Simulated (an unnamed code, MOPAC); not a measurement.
## Equilibrium lattice constant a of rock-salt SrTe: levels of theory against measurement

Reference value: 6.659 Å (measured, temperature not stated, not corrected to a static lattice, our sources range from 6.640 to 6.659; as tabulated in Roshan et al. (2021), arXiv:2110.13857).

```csv
level (code),value (Å)
PM7 semi-empirical Hartree-Fock (MOPAC),6.045
LDA (unnamed code),6.526
PBE (unnamed code),6.718
PBE-D3(BJ) (unnamed code),?
r²SCAN+SOC (unnamed code),6.706
HSE06 (unnamed code),?
Hartree–Fock (unnamed code),6.943
```

Problem. What belongs in the gaps?

Solution. 
- PBE-D3(BJ) (unnamed code), value (Å): 6.615
- HSE06 (unnamed code), value (Å): 6.695

Differences against the reference: PM7 semi-empirical Hartree-Fock (MOPAC) -9.22 %, LDA -2.00 %, PBE +0.89 %, PBE-D3(BJ) -0.66 %, r²SCAN+SOC +0.71 %, HSE06 +0.54 %, Hartree–Fock +4.26 %.

The reference's temperature isn't stated, so close values are not ranked against it. Off by more than 1.25 %, or 1.75 % on the side where a correction would as a rule narrow the miss (bounds picked here): PM7 semi-empirical Hartree-Fock (MOPAC) (-9.22 %), Hartree–Fock (+4.26 %), LDA (-2.00 %).

The reference isn't brought to a static lattice, while the calculations are for one, so the differences are not the levels' errors alone. A static lattice is as a rule a little smaller than the measured one.  PM7 semi-empirical Hartree-Fock (MOPAC): the cell moved over 20 % in volume from its start. PM7 semi-empirical Hartree-Fock (MOPAC): the method was fitted mainly to molecules. PM7 semi-empirical Hartree-Fock (MOPAC): the run uses a supercell at the zone centre in place of a k mesh. Hartree–Fock: the cell is over a tenth larger in volume than the measured one, in the same rock-salt structure; the level leaves out electron correlation. Cutoffs and k meshes differ between the levels. The unnamed code's density-functional and Hartree–Fock values are scalar-relativistic unless marked +SOC, with PAW data made under PBE.

Differences are worked out from the printed values.
